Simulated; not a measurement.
# CH₂ (triplet): one geometry, many settings at scale of all distances = 2.019

Aim: run CH₂ (triplet) at one geometry under a spread of methods and options, and see what each costs and gives.

Computed with an electronic-structure code, Gaussian basis. Level: the settings change from run to run.

7 further runs of the same task are left out: 4 that didn't finish, 3 set aside as unsound or not needed.

## (1) What is computed

The geometry derives from a PBE0/def2-TZVP stationary point (not a proven minimum). All distances are scaled together.

3 atoms, charge 0, spin multiplicity 3.

Atoms are counted from 1 here; the program's logs count them from 0.

No contacts short enough for the rule that draws bonds.

## (2) MP2 on ROHF/cc-pVDZ

in.yaml reads:

```yaml
crystal:
  periodic: [false, false, false]
  atoms:
    - {symbol: C, position_ang: [0.000000, -0.120265, 0.000000]}
    - {symbol: H, position_ang: [0.000000, 0.716546, -2.011249]}
    - {symbol: H, position_ang: [0.000000, 0.716546, 2.011249]}
basis:
  gaussian: {orbitals: cc-pVDZ}
magnetization: {spin_polarized: false, initial_magnetization: 2}
correlation: {method: mp2, electrons: all}
```

Started as:

```
> dft run in.yaml --threads 1 --pin off --events-out ev --progress --plain --max-ram 2393MiB
```

The log of the run:

```text
Functional definition: HF
  name "HF"
  cite "Fock, Z. Phys. 61, 126 (1930) doi:10.1007/BF01340294"
  parent pbe
  exchange = exact_x
  correlation = 0
219 factors; integrals over basis functions are off by at most 1.2e-3 eV
mean field evaluation 1: about -1049.3428 eV, gradient 9.1e0 eV
mean field evaluation 2: about -1049.3443 eV, gradient 9.1e0 eV
mean field evaluation 4: about -1050.0674 eV, gradient 1.2e0 eV
mean field evaluation 8: about -1050.1054 eV, gradient 1.6e-2 eV
mean field evaluation 16: about -1050.1054 eV, gradient 3.9e-5 eV
mean field evaluation 32: about -1049.3428 eV, gradient 9.1e0 eV
mean field evaluation 64: about -1049.7448 eV, gradient 5.5e-7 eV
mean field evaluation 96: about -1050.0763 eV, gradient 1.9e-1 eV
mean field evaluation 128: about -1050.6621 eV, gradient 5.9e-1 eV
mean field evaluation 160: about -1050.0669 eV, gradient 1.2e0 eV
mean field -1050.79249801 eV, -38.6159120492 hartree, gradient 2.1e-6 eV, S^2 2.000000; 16 other end points of the search recorded, 0 dependent functions left out
unrestricted determinant -1052.28674764 eV, -38.6708247103 hartree, S^2 2.7441
reference -1050.79249801 eV, -38.6159120492 hartree; 5, 3 occupied and 19, 21 virtual orbitals, 219 factors
second order -2.81839854 eV of doubles, -0.08631910 eV of singles
Total energy: -1053.69721565 eV, -38.7226584535 hartree
```

It took 0.27 s on 1 thread of Arm Neoverse V1, shared host.

## (3) CCSDT(Q)/B on ROHF/cc-pVDZ

Edit in.yaml of step 2 so:

```diff
@@ -9,2 +9,3 @@
 magnetization: {spin_polarized: false, initial_magnetization: 2}
-correlation: {method: mp2, electrons: all}
+correlation: {method: ccsdt_q_b, electrons: outside_noble_gas}
+accuracy: high
```

The command is unchanged.

The log of the run, shortened:

```text
Functional definition: HF
  name "HF"
  cite "Fock, Z. Phys. 61, 126 (1930) doi:10.1007/BF01340294"
  parent pbe
[...]
427 factors; integrals over basis functions are off by at most 3.0e-9 eV
[...]
mean field -1050.79252018 eV, -38.6159128640 hartree, gradient 1.6e-8 eV, S^2 2.000000; 21 other end points of the search recorded, 0 dependent functions left out
[...]
determinant -1050.79252018 eV, -38.6159128640 hartree, with singles and doubles -1055.06867123 eV, -38.7730585166 hartree
determinant -1050.52768209 eV, -38.6061802436 hartree, with singles and doubles -1054.72552216 eV, -38.7604480208 hartree
determinant -1050.10540762 eV, -38.5906619429 hartree, with singles and doubles -1055.00935677 eV, -38.7708787504 hartree
determinant -1050.09125495 eV, -38.5901418422 hartree, with singles and doubles -1052.92159564 eV, -38.6941549438 hartree
[...]
determinant -1049.63515562 eV, -38.5733805009 hartree, with singles and doubles -1055.04619105 eV, -38.7722323850 hartree
determinant -1049.63515562 eV, -38.5733805009 hartree, with singles and doubles -1055.07044809 eV, -38.7731238148 hartree
unrestricted determinant -1052.74320972 eV, -38.6875993822 hartree, S^2 2.9315
1 core orbitals not correlated: weight in the atoms' cores, before any rotation towards them, 1.000 or more for the frozen orbitals, at most 0.000 for the correlated occupied ones
reference -1050.10540762 eV, -38.5906619429 hartree; 4, 2 occupied and 19, 21 virtual orbitals, 427 factors
second order -3.11706612 eV of doubles, -0.31668087 eV of singles
cycle   1  -4.04925526 eV  change   -8.0e-1 eV  update   1.3e-1
[...]
cycle  49  -5.38197735 eV  change   5.8e-11 eV  update  2.2e-10
perturbative correction -0.02935065 eV, -0.0010786164 hartree
WARN: these amplitudes may be one of several solutions (largest doubles amplitude 0.32, level shift 1.28 eV)
Total energy: -1055.51673561 eV, -38.7895245787 hartree
```

It took 6 s on 1 thread of Arm Neoverse V1, shared host.

From the report: correlation -5.4113 eV; T1 0.090; largest double amplitude 0.32. The report flags that the cluster equations may have other roots.

## (4) CCSD(T) on ROHF/6-31G

Edit in.yaml of step 3 so:

```diff
@@ -7,5 +7,4 @@
 basis:
-  gaussian: {orbitals: cc-pVDZ}
+  gaussian: {orbitals: 6-31G}
 magnetization: {spin_polarized: false, initial_magnetization: 2}
-correlation: {method: ccsdt_q_b, electrons: outside_noble_gas}
-accuracy: high
+correlation: {method: ccsd_t, electrons: valence}
```

Launched as before.

The log of the run, shortened:

```text
Functional definition: HF
  name "HF"
  cite "Fock, Z. Phys. 61, 126 (1930) doi:10.1007/BF01340294"
  parent pbe
[...]
191 factors; integrals over basis functions are off by at most 1.3e-4 eV
[...]
mean field -1050.49688582 eV, -38.6050485017 hartree, gradient 2.6e-6 eV, S^2 2.000000; 23 other end points of the search recorded, 0 dependent functions left out
[...]
determinant -1050.49688582 eV, -38.6050485017 hartree, with singles and doubles -1053.84902175 eV, -38.7282372248 hartree
determinant -1050.23702649 eV, -38.5954988471 hartree, with singles and doubles -1053.45919106 eV, -38.7139112112 hartree
determinant -1049.81645862 eV, -38.5800432631 hartree, with singles and doubles -1051.53428155 eV, -38.6431720914 hartree
determinant -1049.80028879 eV, -38.5794490328 hartree, with singles and doubles -1053.77218382 eV, -38.7254134828 hartree
[...]
determinant -1049.42089989 eV, -38.5655067478 hartree, with singles and doubles -1053.77798194 eV, -38.7256265598 hartree
determinant -1049.42089989 eV, -38.5655067478 hartree, with singles and doubles -1053.84222990 eV, -38.7279876290 hartree
unrestricted determinant -1052.45221269 eV, -38.6769054384 hartree, S^2 2.9211
1 core orbitals not correlated: weight in the atoms' cores, before any rotation towards them, 1.000 or more for the frozen orbitals, at most 0.000 for the correlated occupied ones
reference -1049.80028879 eV, -38.5794490328 hartree; 4, 2 occupied and 8, 10 virtual orbitals, 191 factors
second order -2.18936273 eV of doubles, -0.27035152 eV of singles
cycle   1  -3.05056756 eV  change   -7.8e-1 eV  update   1.3e-1
[...]
cycle  23  -3.99746728 eV  change   -1.5e-6 eV  update   1.2e-6
perturbative correction -0.24682658 eV, -0.0090707094 hartree
WARN: the results are in doubt because among natural orbitals full CI differs from the method by -0.104 eV
Total energy: -1054.04458265 eV, -38.7354239552 hartree
In doubt: among natural orbitals full CI differs from the method by -0.104 eV
```

Wall time 0.99 s (1 thread of Arm Neoverse V1, shared host).

From the report: correlation -4.2443 eV; T1 0.075; largest double amplitude 0.31. The program marks this result as in doubt; its last lines say why.

## (5) CISDTQ/6-31G

Edit in.yaml of step 4 so:

```diff
@@ -9,2 +9,3 @@
 magnetization: {spin_polarized: false, initial_magnetization: 2}
-correlation: {method: ccsd_t, electrons: valence}
+correlation: {active_space: {ras: {orbitals: [2, 2, 8], electrons: 6, max_holes: 4, max_particles: 4}, fixed_orbitals: true}}
+scf: {lower_state_search: light}
```

Launched as before.

The log of the run, shortened:

```text
Functional definition: HF
  name "HF"
  cite "Fock, Z. Phys. 61, 126 (1930) doi:10.1007/BF01340294"
  parent pbe
[...]
191 factors; integrals over basis functions are off by at most 1.3e-4 eV
[...]
mean field -1050.49688582 eV, -38.6050485017 hartree, gradient 2.6e-6 eV, S^2 2.000000; 19 other end points of the search recorded, 0 dependent functions left out
reference -1050.49688582 eV, -38.6050485017 hartree; 5, 3 occupied and 8, 10 virtual orbitals, 191 factors
state -1054.16938490 eV, -38.7400103534 hartree
Total energy: -1054.16938490 eV, -38.7400103534 hartree
```

Run time: 0.51 s. Hardware: 1 thread of Arm Neoverse V1, shared host.

From the report: 16,050 determinants.

## (6) MRCISD+Q(relaxed)(4,8)/6-31G*

in.yaml reads:

```yaml
crystal:
  periodic: [false, false, false]
  atoms:
    - {symbol: C, position_ang: [0.000000, -0.120265, 0.000000]}
    - {symbol: H, position_ang: [0.000000, 0.716546, -2.011249]}
    - {symbol: H, position_ang: [0.000000, 0.716546, 2.011249]}
basis:
  gaussian: {orbitals: "6-31G*"}
magnetization: {spin_polarized: false, initial_magnetization: 2}
correlation: {method: fic_mrcisd_q_relaxed, electrons: valence, active_space: {window: {electrons: 4, orbitals: 8}}}
scf: {lower_state_search: full}
```

Launched as before.

The log of the run, shortened:

```text
Functional definition: HF
  name "HF"
  cite "Fock, Z. Phys. 61, 126 (1930) doi:10.1007/BF01340294"
  parent pbe
[...]
210 factors; integrals over basis functions are off by at most 2.1e-4 eV
[...]
mean field -1050.53544132 eV, -38.6064653899 hartree, gradient 2.1e-6 eV, S^2 2.000000; 22 other end points of the search recorded, 0 dependent functions left out
reference -1049.84023672 eV, -38.5809170921 hartree; 5, 3 occupied and 14, 16 virtual orbitals, 210 factors
state -1053.08411541 eV, -38.7001274353 hartree
contracted CI cycle   1: correlation 0.00000000 eV, 0.0000000000 hartree, residual 1.13e1 eV
contracted CI cycle   2: correlation -1.82359190 eV, -0.0670157662 hartree, residual 2.42e0 eV
contracted CI cycle   3: correlation -1.97150584 eV, -0.0724515031 hartree, residual 1.37e0 eV
contracted CI cycle   4: correlation -2.00492245 eV, -0.0736795412 hartree, residual 6.79e-1 eV
[...]
contracted CI cycle   8: correlation -2.01706339 eV, -0.0741257125 hartree, residual 7.09e-2 eV
contracted CI cycle   9: correlation -2.01717147 eV, -0.0741296843 hartree, residual 3.25e-2 eV
contracted CI cycle  10: correlation -2.01720012 eV, -0.0741307370 hartree, residual 2.10e-2 eV
contracted CI cycle  11: correlation -2.01721900 eV, -0.0741314308 hartree, residual 2.08e-2 eV
contracted CI cycle  12: correlation -2.01723293 eV, -0.0741319429 hartree, residual 1.39e-2 eV
contracted CI cycle  13: correlation -2.01723694 eV, -0.0741320902 hartree, residual 7.78e-3 eV
contracted CI cycle  14: correlation -2.01723809 eV, -0.0741321325 hartree, residual 3.88e-3 eV
contracted CI cycle  15: correlation -2.01723835 eV, -0.0741321419 hartree, residual 1.38e-3 eV
contracted CI cycle  16: correlation -2.01723838 eV, -0.0741321433 hartree, residual 5.10e-4 eV
state -1053.08411541 eV, -38.7001274353 hartree; corrected -1055.20987792 eV, -38.7782477665 hartree
Total energy: -1055.20987792 eV, -38.7782477665 hartree
```

Run time: 3 s. Hardware: 1 thread of Arm Neoverse V1, shared host.

From the report: 192 determinants; active occupations 1.53, 1.00, 1.00, 0.29, 0.18, 0.00, 0.00, 0.00.

## (7) CCSD/cc-pVDZ

in.yaml reads:

```yaml
crystal:
  periodic: [false, false, false]
  atoms:
    - {symbol: C, position_ang: [0.000000, -0.120265, 0.000000]}
    - {symbol: H, position_ang: [0.000000, 0.716546, -2.011249]}
    - {symbol: H, position_ang: [0.000000, 0.716546, 2.011249]}
basis:
  gaussian: {orbitals: cc-pVDZ, point_charges: [{charge: 1.00, position_ang: [3.290, -0.257, 0.481]}]}
magnetization: {spin_polarized: false, initial_magnetization: 2}
hamiltonian: {xc: {name: PBE}}
correlation: {method: ccsd, electrons: all}
```

The command is unchanged.

The log of the run, shortened:

```text
Functional definition: PBE
  name "PBE"
  cite "Perdew, Burke & Ernzerhof, Phys. Rev. Lett. 77, 3865 (1996) doi:10.1103/PhysRevLett.77.3865"
  parent pbe
[...]
219 factors; integrals over basis functions are off by at most 1.2e-3 eV
[...]
mean field -1056.69020033 eV, -38.8326486119 hartree, gradient 1.9e-6 eV, S^2 2.000000; 10 other end points of the search recorded, 0 dependent functions left out
unrestricted determinant -1052.41897498 eV, -38.6756839753 hartree, S^2 2.7462
reference -1049.66759312 eV, -38.5745725568 hartree; 5, 3 occupied and 19, 21 virtual orbitals, 219 factors
second order -3.90284057 eV of doubles, -0.51775150 eV of singles
cycle   1  -4.56609964 eV  change   -7.6e-1 eV  update   1.2e-1
[...]
cycle  32  -5.41336129 eV  change    4.9e-6 eV  update   3.7e-6
WARN: the results are in doubt because among natural orbitals full CI differs from the method by -0.400 eV
Total energy: -1055.08095440 eV, -38.7735099148 hartree
In doubt: among natural orbitals full CI differs from the method by -0.400 eV
```

It took 1.3 s on 1 thread of Arm Neoverse V1, shared host.

From the report: correlation -5.4134 eV; T1 0.062; largest double amplitude 0.28. The orbitals are Kohn-Sham ones, so correlation energy and T1 don't compare with those on Hartree-Fock orbitals. The program marks this result as in doubt; its last lines say why.

## (8) CCSD(T)/cc-pVDZ

in.yaml reads:

```yaml
crystal:
  periodic: [false, false, false]
  atoms:
    - {symbol: C, position_ang: [0.000000, -0.120265, 0.000000]}
    - {symbol: H, position_ang: [0.000000, 0.716546, -2.011249]}
    - {symbol: H, position_ang: [0.000000, 0.716546, 2.011249]}
basis:
  gaussian: {orbitals: cc-pVDZ}
magnetization: {spin_polarized: true, initial_magnetization: 2}
hamiltonian: {xc: {name: B3LYP}}
correlation: {method: ccsd_t, electrons: valence}
```

The command is unchanged.

The log of the run, shortened:

```text
Functional definition: B3LYP
  name "B3LYP"
  cite "Stephens, Devlin, Chabalowski & Frisch, J. Phys. Chem. 98, 11623 (1994) doi:10.1021/j100096a001"
  cite "Becke, Phys. Rev. A 38, 3098 (1988) doi:10.1103/PhysRevA.38.3098"
  cite "Lee, Yang & Parr, Phys. Rev. B 37, 785 (1988) doi:10.1103/PhysRevB.37.785"
  cite "Vosko, Wilk & Nusair, Can. J. Phys. 58, 1200 (1980) doi:10.1139/p80-159"
[...]
219 factors; integrals over basis functions are off by at most 1.2e-3 eV
[...]
mean field -1058.18992426 eV, -38.8877624496 hartree, gradient 1.5e-6 eV, S^2 2.230763; 6 other end points of the search recorded, 0 dependent functions left out
1 core orbitals not correlated: weight in the atoms' cores, before any rotation towards them, 1.000 or more for the frozen orbitals, at most 0.000 for the correlated occupied ones
reference -1051.16666015 eV, -38.6296622541 hartree; 4, 2 occupied and 19, 21 virtual orbitals, 219 factors
second order -2.50212572 eV of doubles, -0.38777005 eV of singles
cycle   1  -3.26346392 eV  change   -3.6e-1 eV  update   8.0e-2
[...]
cycle  23  -3.85239961 eV  change    1.5e-6 eV  update   7.8e-7
perturbative correction -0.27671434 eV, -0.0101690645 hartree
WARN: the results are in doubt because among natural orbitals full CI differs from the method by -0.148 eV
Total energy: -1055.29577410 eV, -38.7814043931 hartree
In doubt: among natural orbitals full CI differs from the method by -0.148 eV
```

Wall time 0.9 s (1 thread of Arm Neoverse V1, shared host).

From the report: ⟨S²⟩ of the determinant 2.231 (pure triplet: 2.00); correlation -4.1291 eV; T1 0.029; largest double amplitude 0.21. The orbitals are Kohn-Sham ones, so correlation energy and T1 don't compare with those on Hartree-Fock orbitals. Mind the lines of doubt at the end of the log.

## (9) NEVPT4(SD)(6,5)/cc-pVDZ

in.yaml reads:

```yaml
crystal:
  periodic: [false, false, false]
  atoms:
    - {symbol: C, position_ang: [0.000000, -0.120265, 0.000000]}
    - {symbol: H, position_ang: [0.000000, 0.716546, -2.011249]}
    - {symbol: H, position_ang: [0.000000, 0.716546, 2.011249]}
basis:
  gaussian: {orbitals: cc-pVDZ}
magnetization: {spin_polarized: false, initial_magnetization: 2}
correlation: {method: fic_nevpt4_sd, electrons: outside_noble_gas, active_space: {window: {electrons: 6, orbitals: 5}, states: [{multiplicity: 3, weights: [1, 1]}, {multiplicity: 5, weights: [1]}]}}
scf: {lower_state_search: off}
```

The command is unchanged.

The log of the run, shortened:

```text
Functional definition: HF
  name "HF"
  cite "Fock, Z. Phys. 61, 126 (1930) doi:10.1007/BF01340294"
  parent pbe
[...]
401 factors; integrals over basis functions are off by at most 9.0e-8 eV
[...]
mean field -1050.10540761 eV, -38.5906619425 hartree, gradient 3.7e-6 eV, S^2 2.000000; 0 other end points of the search recorded, 0 dependent functions left out
reference -1050.10540761 eV, -38.5906619425 hartree; 5, 3 occupied and 19, 21 virtual orbitals, 401 factors
state -1052.50809371 eV, -38.6789590281 hartree
state -1052.37661105 eV, -38.6741271295 hartree
state -1052.50809371 eV, -38.6789590281 hartree; corrected -1054.74937751 eV, -38.7613246886 hartree
state -1052.37661105 eV, -38.6741271295 hartree; corrected -1054.53493470 eV, -38.7534440608 hartree
state -1052.41145782 eV, -38.6754077247 hartree
state -1052.41145782 eV, -38.6754077247 hartree; corrected -1054.54578603 eV, -38.7538428398 hartree
Total energy: -1054.61003275 eV, -38.7562038630 hartree
Checks for a lower state left out: stability, starts, cluster_reference, orbital_swaps, neighbouring_geometries, increment
```

Wall time 0.45 s (1 thread of Arm Neoverse V1, shared host).

From the report: 24 determinants; active occupations (of the averaged states) 2.00, 1.09, 1.07, 1.00, 0.84.

## (10) CCSDT(Q)/B/cc-pVDZ

in.yaml reads:

```yaml
crystal:
  periodic: [false, false, false]
  atoms:
    - {symbol: C, position_ang: [0.000000, -0.120265, 0.000000]}
    - {symbol: H, position_ang: [0.000000, 0.716546, -2.011249]}
    - {symbol: H, position_ang: [0.000000, 0.716546, 2.011249]}
basis:
  gaussian: {orbitals: cc-pVDZ}
magnetization: {spin_polarized: false, initial_magnetization: 2}
hamiltonian: {xc: {name: B3LYP}}
correlation: {method: ccsdt_q_b, electrons: outside_noble_gas}
accuracy: high
```

Launched as before.

The log of the run, shortened:

```text
Functional definition: B3LYP
  name "B3LYP"
  cite "Stephens, Devlin, Chabalowski & Frisch, J. Phys. Chem. 98, 11623 (1994) doi:10.1021/j100096a001"
  cite "Becke, Phys. Rev. A 38, 3098 (1988) doi:10.1103/PhysRevA.38.3098"
  cite "Lee, Yang & Parr, Phys. Rev. B 37, 785 (1988) doi:10.1103/PhysRevB.37.785"
  cite "Vosko, Wilk & Nusair, Can. J. Phys. 58, 1200 (1980) doi:10.1139/p80-159"
[...]
427 factors; integrals over basis functions are off by at most 3.0e-9 eV
[...]
mean field -1057.92897781 eV, -38.8781728445 hartree, gradient 1.2e-8 eV, S^2 2.000000; 4 other end points of the search recorded, 0 dependent functions left out
unrestricted determinant -1052.28677481 eV, -38.6708257087 hartree, S^2 2.7441
1 core orbitals not correlated: weight in the atoms' cores, before any rotation towards them, 1.000 or more for the frozen orbitals, at most 0.000 for the correlated occupied ones
reference -1049.72767846 eV, -38.5767806524 hartree; 4, 2 occupied and 19, 21 virtual orbitals, 427 factors
second order -3.61954093 eV of doubles, -0.48830023 eV of singles
cycle   1  -4.33602669 eV  change   -7.6e-1 eV  update   1.2e-1
[...]
cycle  52  -5.73316713 eV  change   3.4e-10 eV  update  3.2e-10
perturbative correction -0.03521405 eV, -0.0012940926 hartree
WARN: these amplitudes may be one of several solutions (largest doubles amplitude 0.33, level shift 2.86 eV)
Total energy: -1055.49605964 eV, -38.7887647508 hartree
```

Run time: 5.5 s. Hardware: 1 thread of Arm Neoverse V1, shared host.

From the report: correlation -5.7684 eV; T1 0.032; largest double amplitude 0.33. The orbitals are Kohn-Sham ones, so correlation energy and T1 don't compare with those on Hartree-Fock orbitals. The report flags that the cluster equations may have other roots.

## (11) All runs side by side

Where basis and cores are those of an earlier FCI/cc-pVDZ run (-1055.5088 eV), and the state is the same kind, the miss against it is given. † marks a result that the program doubts.

| level | correlated | functions | energy (eV) | from FCI (meV) | time |
| --- | --- | --- | --- | --- | --- |
| MP2 on ROHF/cc-pVDZ | all | 24 | -1053.6972 |  | 0.27 s |
| CCSDT(Q)/B on ROHF/cc-pVDZ † | outside noble gas | 24 | -1055.5167 | -7.9 | 6 s |
| CCSD(T) on ROHF/6-31G † | valence | 13 | -1054.0446 |  | 0.99 s |
| CISDTQ/6-31G | valence | 13 | -1054.1694 |  | 0.51 s |
| MRCISD+Q(relaxed)(4,8)/6-31G* | valence | 19 | -1055.2099 |  | 3 s |
| CCSD/cc-pVDZ (beside a point charge, on PBE orbitals) † | all | 24 | -1055.0810 |  | 1.3 s |
| CCSD(T)/cc-pVDZ (on B3LYP orbitals) † | valence | 24 | -1055.2958 | 213.0 | 0.9 s |
| NEVPT4(SD)(6,5)/cc-pVDZ (mean of several states) | outside noble gas | 24 | -1054.6100 |  | 0.45 s |
| CCSDT(Q)/B/cc-pVDZ (on B3LYP orbitals) † | outside noble gas | 24 | -1055.4961 | 12.7 | 5.5 s |

## (12) Outcome

| quantity | value |
| --- | --- |
| runs | 9 |
| quickest | MP2 on ROHF/cc-pVDZ, 0.27 s |
| slowest | CCSDT(Q)/B on ROHF/cc-pVDZ †, 6 s |

In words: Total energies in different bases, with other cores or another treatment of relativity can't be set against each other. CCSDT(Q)/B on ROHF/cc-pVDZ † took 22 times as long as MP2 on ROHF/cc-pVDZ; the jobs differ in more than the method. Among the correlated runs with a miss given, it spans -8 to +213 meV. Cores frozen from Kohn-Sham orbitals shift the total energy.
